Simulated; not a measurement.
EuS:
```yaml
crystal:
  lattice:
    - [0.00000, 2.92507, 2.92507]
    - [2.92507, 0.00000, 2.92507]
    - [2.92507, 2.92507, 0.00000]
  atoms:
    - { symbol: Eu, position: [0.00000, 0.00000, 0.00000], spin: 7.1 }
    - { symbol: S, position: [0.50000, 0.50000, 0.50000], spin: -0.1 }
```

Relaxed with PBE. Special points in fractions of this cell's reciprocal vectors: Γ (0.000, 0.000, 0.000); X (0.500, 0.000, 0.500); U (0.625, 0.250, 0.625); K (0.375, 0.375, 0.750); L (0.500, 0.500, 0.500); W (0.500, 0.250, 0.750).

Q: List the band energies nearest the Fermi level at these points for DFT-PBE with PAW potentials.

A: In eV from the Fermi level; about four levels below and three above (degenerate sets whole), none deeper than 8.9 eV; points with the same levels are listed once.

| k | below | above |
|---|---|---|
| Γ ↑ | -0.41 -0.24 -0.24 -0.24 | 0.13 0.13 0.13 |
| X ↑ | -0.30 -0.30 -0.26 -0.04 -0.04 | 3.21 3.60 4.85 |
| U ↑ | -0.30 -0.29 -0.25 -0.18 | 0.84 3.86 4.28 |
| L ↑ | -0.28 -0.28 -0.25 -0.23 | 3.14 3.44 3.85 3.85 |
| W ↑ | -0.32 -0.32 -0.27 -0.26 -0.22 | 2.01 2.01 3.81 |
| Γ ↓ | -2.58 -2.58 -2.58 | 1.80 1.86 1.86 1.86 |
| X ↓ | -3.69 -2.91 -2.91 -0.23 | 4.09 4.17 4.25 |
| U ↓ | -3.97 -3.63 -3.37 | 1.13 3.76 4.09 |
| L ↓ | -5.24 -3.82 -3.82 | 2.92 3.99 3.99 |
| W ↓ | -4.01 -3.51 -3.51 | 2.27 2.27 4.23 |

Space group Fm-3m (rock salt). Symmetry was held in the PBE relaxation. Magnetic state: ferromagnetic, chosen from 3 collinear starts compared on coarse meshes (ties went to the first, and starts can fall back to one state), not a proven ground state. The 4f shell is in the valence, and the state reached may lie above the lowest one. No Hubbard U is applied. The measured gap is 1.65 eV (compiled measured gap; kind and temperature not stated; temperature not stated; as given in Manish Kothakonda, Aaron D. Kaplan, Eric B. Isaacs et al., ACS Materials Au (2022), arXiv:2208.02841), which this level misses. Scalar-relativistic: spin–orbit coupling is off unless named, which matters more the heavier the elements.

Potentials: the later of the program's two PAW sets.
